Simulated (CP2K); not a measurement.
# AM1 run of C2H4O (acetaldehyde), part 2 of 2

CP2K 2026.2. The steps go on from the part before.

**3. The doublet anion, same level**

gas.inp

```
&FORCE_EVAL
 METHOD Quickstep
 &DFT
  CHARGE -1
  MULTIPLICITY 2
  UKS T
  &QS
   METHOD AM1
   EPS_DEFAULT 1.0E-10
   &SE
    &COULOMB
     CUTOFF [angstrom] 50
     RC_RANGE [angstrom] 0
    &END COULOMB
    &EXCHANGE
     CUTOFF [angstrom] 50
     RC_RANGE [angstrom] 0
    &END EXCHANGE
   &END SE
  &END QS
  &POISSON
   PERIODIC NONE
   POISSON_SOLVER ANALYTIC
  &END POISSON
  &SCF
   SCF_GUESS ATOMIC
   EPS_SCF 1.0E-07
   MAX_SCF 80
   ADDED_MOS 8
   &DIAGONALIZATION
    ALGORITHM STANDARD
   &END DIAGONALIZATION
   &MIXING
    METHOD DIRECT_P_MIXING
    ALPHA 0.4
   &END MIXING
  &END SCF
  &PRINT
   &MOMENTS
    PERIODIC F
    REFERENCE COM
    MAX_MOMENT 1
   &END MOMENTS
   &MO ON
    ENERGIES T
    OCCUPATION_NUMBERS T
    NDIGITS 6
    &EACH
     QS_SCF 0
    &END EACH
    ADD_LAST NUMERIC
   &END MO
   &HIRSHFELD OFF
   &END HIRSHFELD
  &END PRINT
 &END DFT
 &SUBSYS
  &CELL
   ABC [angstrom] 19 18.2 18.8
   PERIODIC NONE
  &END CELL
  &COORD
   UNIT bohr
   C     -0.9446174     0.6027848    -0.4841100
   C      1.2622615    -0.7996754     0.5818089
   O      2.9465366    -1.6874309    -0.6495556
   H     -2.6965258    -0.3422483     0.0786693
   H     -0.8240340     0.7146188    -2.5354833
   H     -1.0116838     2.5020163     0.3327997
   H      1.2680629    -0.9900653     2.6759089
  &END COORD
  &TOPOLOGY
   &CENTER_COORDINATES
   &END CENTER_COORDINATES
  &END TOPOLOGY
 &END SUBSYS
&END FORCE_EVAL

&GLOBAL
 PROJECT_NAME gas
 RUN_TYPE ENERGY
 PRINT_LEVEL MEDIUM
&END GLOBAL
```

On the command line:

```sh
$ OMP_NUM_THREADS=1 cp2k.psmp -i gas.inp -o gas.out
```

Log:

```text
CP2K| version string:                                       CP2K version 2026.2
 CP2K| Input file name                                                   gas.inp

 GLOBAL| Basis set file name                                           BASIS_SET
 GLOBAL| Potential file name                                           POTENTIAL
 GLOBAL| Coordinate file name                                      __STD_INPUT__
 GLOBAL| Method name                                                        CP2K
 GLOBAL| Project name                                                        gas
 GLOBAL| Run type                                                         ENERGY
 GLOBAL| FFT library                                                       FFTW3
 GLOBAL| Diagonalization library                                       ScaLAPACK
 GLOBAL| Global print level                                               MEDIUM
 GLOBAL| Total number of message passing processes                             1
 GLOBAL| Number of threads for this process                                    1
 GLOBAL| CPU model name                                                  UNKNOWN

 CELL| Volume [angstrom^3]:                                          6501.040000
 CELL| Vector a [angstrom]:      19.000     0.000     0.000   |a| =    19.000000
 CELL| Vector b [angstrom]:       0.000    18.200     0.000   |b| =    18.200000
 CELL| Vector c [angstrom]:       0.000     0.000    18.800   |c| =    18.800000
 CELL| Angle (b,c), alpha [degree]:                                    90.000000
 CELL| Angle (a,c), beta  [degree]:                                    90.000000
 CELL| Angle (a,b), gamma [degree]:                                    90.000000
 CELL| Numerically orthorhombic:                                             YES
 CELL| Periodicity                                                          NONE

 GENERATE|  Preliminary Number of Bonds generated:                             0
 GENERATE|  Achieved consistency in connectivity generation.

                                   2008 - 2015

 SEMIEMPIRICAL|                             Coulomb Integral cutoff/taper values
 SEMIEMPIRICAL| Cutoff [a.u.]                                             94.486
 SEMIEMPIRICAL| Taper  [a.u.]                                             94.486
 SEMIEMPIRICAL| Range  [a.u.]                                              0.000

 SEMIEMPIRICAL|                            Exchange Integral cutoff/taper values
 SEMIEMPIRICAL| Cutoff [a.u.]                                             94.486
 SEMIEMPIRICAL| Taper  [a.u.]                                             94.486
 SEMIEMPIRICAL| Range  [a.u.]                                              0.000

 *** WARNING in qs_environment.F:2191 :: More ADDED_MOs requested for beta ***
 *** spin than available.                                                  ***

 *** WARNING in qs_environment.F:2210 :: More added MOs requested than     ***
 *** available. The full set of unoccupied MOs will be used. Use           ***
 *** 'ADDED_MOS -1' to always use all available MOs and to get rid of this ***
 *** warning.                                                              ***

 ATOMIC KIND INFORMATION

  1. Atomic kind: C                                     Number of atoms:       2

     Orbital Basis Set                                             Carbon_STO-6G

       Number of orbital shell sets:                                           2
       Number of orbital shells:                                               2
       Number of primitive Cartesian functions:                               12
       Number of Cartesian basis functions:                                    4
       Number of spherical basis functions:                                    4
       Norm type:                                                              2

     AE Potential information for                                         Carbon
       Gaussian exponent of the core charge distribution:               3.373250
       Electronic configuration (s p d ...):                       2   2   0   0

  2. Atomic kind: O                                     Number of atoms:       1

     Orbital Basis Set                                             Oxygen_STO-6G

       Number of orbital shell sets:                                           2
       Number of orbital shells:                                               2
       Number of primitive Cartesian functions:                               12
       Number of Cartesian basis functions:                                    4
       Number of spherical basis functions:                                    4
       Norm type:                                                              2

     AE Potential information for                                         Oxygen
       Gaussian exponent of the core charge distribution:               3.753049
       Electronic configuration (s p d ...):                       2   4   0   0

  3. Atomic kind: H                                     Number of atoms:       4

     Orbital Basis Set                                           Hydrogen_STO-6G

       Number of orbital shell sets:                                           1
       Number of orbital shells:                                               1
       Number of primitive Cartesian functions:                                6
       Number of Cartesian basis functions:                                    1
       Number of spherical basis functions:                                    1
       Norm type:                                                              2

     AE Potential information for                                       Hydrogen
       Gaussian exponent of the core charge distribution:              12.500000
       Electronic configuration (s p d ...):                       1   0   0   0

 MOLECULE KIND INFORMATION

 All atoms are their own molecule, skipping detailed information

 TOTAL NUMBERS AND MAXIMUM NUMBERS

  Total number of            - Atomic kinds:                                   3
                             - Atoms:                                          7
                             - Shell sets:                                    10
                             - Shells:                                        10
                             - Primitive Cartesian functions:                 60
                             - Cartesian basis functions:                     16
                             - Spherical basis functions:                     16

  Maximum angular momentum of the orbital basis functions:                     1

 MODULE QUICKSTEP: ATOMIC COORDINATES IN ANGSTROM

   Atom Kind Element         X             Y             Z       Z(eff)     Mass
      1    1 C     6      8.933980      9.203450      9.106665   4.0000  12.0107
      2    1 C     6     10.101810      8.461300      9.670725   4.0000  12.0107
      3    2 O     8     10.993090      7.991520      9.019115   6.0000  15.9994
      4    3 H     1      8.006910      8.703360      9.404475   1.0000   1.0079
      5    3 H     1      8.997790      9.262630      8.021125   1.0000   1.0079
      6    3 H     1      8.898490     10.208480      9.538955   1.0000   1.0079
      7    3 H     1     10.104880      8.360550     10.778875   1.0000   1.0079

 SCF PARAMETERS         Density guess:                                    ATOMIC
                        --------------------------------------------------------
                        max_scf:                                              80
                        max_scf_history:                                       0
                        max_diis:                                              4
                        --------------------------------------------------------
                        eps_scf:                                        1.00E-07
                        eps_scf_history:                                0.00E+00
                        eps_diis:                                       1.00E-01
                        eps_eigval:                                     1.00E-05
                        --------------------------------------------------------
                        level_shift [a.u.]:                             0.000000
                        added MOs                                         6    7
                        --------------------------------------------------------
                        Mixing method:                           DIRECT_P_MIXING
                        --------------------------------------------------------
                        No outer SCF

 PW_GRID| Information for grid number                                          1
 PW_GRID| Cutoff [a.u.]                                                      1.0
 PW_GRID| spherical cutoff:                                                   NO
 PW_GRID|   Bounds   1             -9       8                Points:          18
 PW_GRID|   Bounds   2             -7       7                Points:          15
 PW_GRID|   Bounds   3             -7       7                Points:          15
 PW_GRID| Volume element (a.u.^3)   10.83         Volume (a.u.^3)     43871.1931
 PW_GRID| Grid span                                                    FULLSPACE

 POISSON| Solver                                                        ANALYTIC
 POISSON| Periodicity                                                       NONE

 Extrapolation method: initial_guess

 Spin 1

 Number of electrons:                                                         10
 Number of occupied orbitals:                                                 10
 Number of molecular orbitals:                                                16

 Spin 2

 Number of electrons:                                                          9
 Number of occupied orbitals:                                                  9
 Number of molecular orbitals:                                                16

 Number of orbital functions:                                                 16
 Number of independent orbital functions:                                     16

 SCF WAVEFUNCTION OPTIMIZATION

  Step     Update method      Time    Convergence         Total energy    Change
  ------------------------------------------------------------------------------
     1 P_Mix/Diag. 0.40E+00    0.0     0.42474779       -18.3818206707 -1.84E+01
     2 P_Mix/Diag. 0.40E+00    0.0     0.25642889       -19.9592526575 -1.58E+00
     3 P_Mix/Diag. 0.40E+00    0.0     0.15447340       -21.1168870077 -1.16E+00
     4 P_Mix/Diag. 0.40E+00    0.0     0.09302155       -21.8919158876 -7.75E-01
     5 DIIS/Diag.  0.66E-02    0.0     0.09537850       -22.3876088155 -4.96E-01
     6 DIIS/Diag.  0.28E-02    0.0     0.00995460       -23.1809711097 -7.93E-01
     7 DIIS/Diag.  0.22E-02    0.0     0.06465386       -23.1809814361 -1.03E-05
     8 DIIS/Diag.  0.18E-01    0.0     0.05630505       -23.1736243694  7.36E-03
     9 DIIS/Diag.  0.46E-02    0.0     0.01881966       -23.1807256338 -7.10E-03
    10 DIIS/Diag.  0.24E-03    0.0     0.00058600       -23.1811729862 -4.47E-04
    11 DIIS/Diag.  0.85E-04    0.0     0.00022863       -23.1811742614 -1.28E-06
    12 DIIS/Diag.  0.34E-04    0.0     0.00014652       -23.1811745068 -2.45E-07
    13 DIIS/Diag.  0.64E-05    0.0     0.00002290       -23.1811745521 -4.53E-08
    14 DIIS/Diag.  0.35E-05    0.0     0.00001795       -23.1811745540 -1.93E-09
    15 DIIS/Diag.  0.11E-05    0.0     0.00000338       -23.1811745549 -8.44E-10
    16 DIIS/Diag.  0.34E-06    0.0     0.00000120       -23.1811745549 -3.80E-11
    17 DIIS/Diag.  0.13E-06    0.0     0.00000022       -23.1811745549 -5.35E-12
    18 DIIS/Diag.  0.90E-07    0.0     0.00000013       -23.1811745549 -6.18E-13
    19 DIIS/Diag.  0.88E-07    0.0     0.00000024       -23.1811745549 -6.39E-14
    20 DIIS/Diag.  0.56E-07    0.0     0.00000016       -23.1811745549 -2.70E-13
    21 DIIS/Diag.  0.60E-07    0.0     0.00000006       -23.1811745549  3.20E-14

  *** SCF run converged in    21 steps ***

  Core-core repulsion energy [eV]:                            903.55506067994656
  Core Hamiltonian energy [eV]:                             -1040.70782650546334
  Two-electron integral energy [eV]:                         -987.27814646821685
  Electronic energy [eV]:                                   -1534.34689973957188

  Total energy [eV]:                                         -630.79183905962532

  Atomic reference energy [eV]:                               629.75794637273179
  Heat of formation [kcal/mol]:                               -23.84213364816840

 MO| ALPHA EIGENVALUES AND OCCUPATION NUMBERS
 MO|
 MO|  Index      Eigenvalue [a.u.]        Eigenvalue [eV]             Occupation
 MO|      1              -1.150002             -31.293154               1.000000
 MO|      2              -0.903087             -24.574257               1.000000
 MO|      3              -0.556831             -15.152137               1.000000
 MO|      4              -0.357982              -9.741185               1.000000
 MO|      5              -0.326576              -8.886572               1.000000
 MO|      6              -0.303240              -8.251592               1.000000
 MO|      7              -0.253096              -6.887081               1.000000
 MO|      8              -0.244926              -6.664788               1.000000
 MO|      9              -0.093900              -2.555136               1.000000
 MO|     10               0.012925               0.351701               1.000000
 MO|     11               0.369617              10.057782               0.000000
 MO|     12               0.370385              10.078676               0.000000
 MO|     13               0.377410              10.269860               0.000000
 MO|     14               0.400384              10.894989               0.000000
 MO|     15               0.448577              12.206394               0.000000
 MO|     16               0.551561              15.008741               0.000000
 MO| Sum:                                                              10.000000
 MO| E(Fermi):            0.012925 a.u.          0.351701 eV
 MO| Band gap:            0.356692 a.u.          9.706081 eV

 MO| BETA EIGENVALUES AND OCCUPATION NUMBERS
 MO|
 MO|  Index      Eigenvalue [a.u.]        Eigenvalue [eV]             Occupation
 MO|      1              -1.116505             -30.381634               1.000000
 MO|      2              -0.892906             -24.297213               1.000000
 MO|      3              -0.525918             -14.310944               1.000000
 MO|      4              -0.350424              -9.535513               1.000000
 MO|      5              -0.310513              -8.449500               1.000000
 MO|      6              -0.294964              -8.026378               1.000000
 MO|      7              -0.248089              -6.750833               1.000000
 MO|      8              -0.180857              -4.921369               1.000000
 MO|      9              -0.087238              -2.373876               1.000000
 MO|     10               0.351247               9.557909               0.000000
 MO|     11               0.371362              10.105280               0.000000
 MO|     12               0.378991              10.312864               0.000000
 MO|     13               0.405395              11.031350               0.000000
 MO|     14               0.418245              11.381025               0.000000
 MO|     15               0.458487              12.476074               0.000000
 MO|     16               0.579806              15.777318               0.000000
 MO| Sum:                                                               9.000000
 MO| E(Fermi):           -0.087238 a.u.         -2.373876 eV
 MO| Band gap:            0.438485 a.u.         11.931786 eV

 POPULATION ANALYSIS

 # Atom  Element  Kind  Atomic population (alpha,beta)   Net charge  Spin moment
      1     C        1           2.048017     2.118910    -0.166927    -0.070894
      2     C        1           2.478531     1.789358    -0.267889     0.689174
      3     O        2           3.447528     3.098627    -0.546155     0.348901
      4     H        3           0.522914     0.486812    -0.009726     0.036102
      5     H        3           0.484925     0.481022     0.034054     0.003903
      6     H        3           0.522910     0.486812    -0.009722     0.036097
      7     H        3           0.495176     0.538459    -0.033634    -0.043283
 # Total charge and spin        10.000000     9.000000    -1.000000

 SE_DIPOLE| Dipole type                                             non-periodic
 SE_DIPOLE| Moment [a.u.]           0.95581917      -0.56742801       0.01361618
 SE_DIPOLE| Moment [Debye]          2.42944978      -1.44225799       0.03460888
 SE_DIPOLE| Derivative [a.u.]       0.00000000       0.00000000       0.00000000

 ENERGY| Total FORCE_EVAL ( QS ) energy [hartree]            -23.181174554914918

 MEMORY| Estimated peak process memory [MiB]                                 138

 -------------------------------------------------------------------------------
 ----                             MULTIGRID INFO                            ----
 -------------------------------------------------------------------------------
 total grid count     :           930              cutoff [a.u.]            1.00

 -------------------------------------------------------------------------------
 -                                                                             -
 -                                T I M I N G                                  -
 -                                                                             -
 -------------------------------------------------------------------------------
 SUBROUTINE                       CALLS  ASD         SELF TIME        TOTAL TIME
                                MAXIMUM       AVERAGE  MAXIMUM  AVERAGE  MAXIMUM
 CP2K                                 1  1.0    0.002    0.002    0.040    0.040
 qs_energies                          1  2.0    0.000    0.000    0.034    0.034
 scf_env_do_scf                       1  3.0    0.000    0.000    0.033    0.033
 scf_env_do_scf_inner_loop           21  4.0    0.001    0.001    0.033    0.033
 qs_scf_new_mos                      21  5.0    0.000    0.000    0.024    0.024
 calculate_dm_sparse                 42  6.0    0.000    0.000    0.016    0.016
 cp_dbcsr_plus_fm_fm_t               42  7.0    0.000    0.000    0.016    0.016
 dbcsr_multiply_generic              42  8.0    0.001    0.001    0.012    0.012
 qs_ks_update_qs_env                 21  5.0    0.000    0.000    0.007    0.007
 make_m2s                            84  9.0    0.000    0.000    0.007    0.007
 rebuild_ks_matrix                   21  6.0    0.000    0.000    0.007    0.007
 build_se_fock_matrix                21  7.0    0.000    0.000    0.007    0.007
 build_fock_matrix_coulomb           21  8.0    0.001    0.001    0.006    0.006
 dbcsr_finalize                     733 10.2    0.001    0.001    0.004    0.004
 dbcsr_complete_redistribute        126  8.3    0.002    0.002    0.004    0.004
 -------------------------------------------------------------------------------

 -------------------------------------------------------------------------------
```

Wall time 0.22 s (1 thread of Arm Neoverse V2, shared host).

**4. Outcome**

The summary covers parts 1 to 2.

At AM1:

```
                                         quantity           value
                      singlet C2H4O: total energy    -23.20594 Eh
                     singlet C2H4O: dipole moment          2.52 D
                       singlet C2H4O: HOMO energy       -10.66 eV
                       singlet C2H4O: LUMO energy         1.01 eV
                     singlet C2H4O: HOMO–LUMO gap        11.67 eV
                 singlet C2H4O: heat of formation  -39.4 kcal/mol
                      doublet anion: total energy    -23.18117 Eh
doublet anion: HOMO energy (highest over α and β)         0.35 eV
 doublet anion: LUMO energy (lowest over α and β)         9.56 eV
                 doublet anion: heat of formation  -23.8 kcal/mol
vertical electron affinity (to the doublet anion)       -0.674 eV
```

**Reading.** The anion lies 0.67 eV (65.0 kJ/mol) above the neutral: the electron isn't bound at this level. The measured dipole moment is 2.69 D (NIST CCCBDB); the computed value is 0.17 D (6 %) too low. The HOMO (doublet anion) lies at positive energy, 0.35 eV: the electron is unbound at this level or held by a compact basis; values depend on the basis.
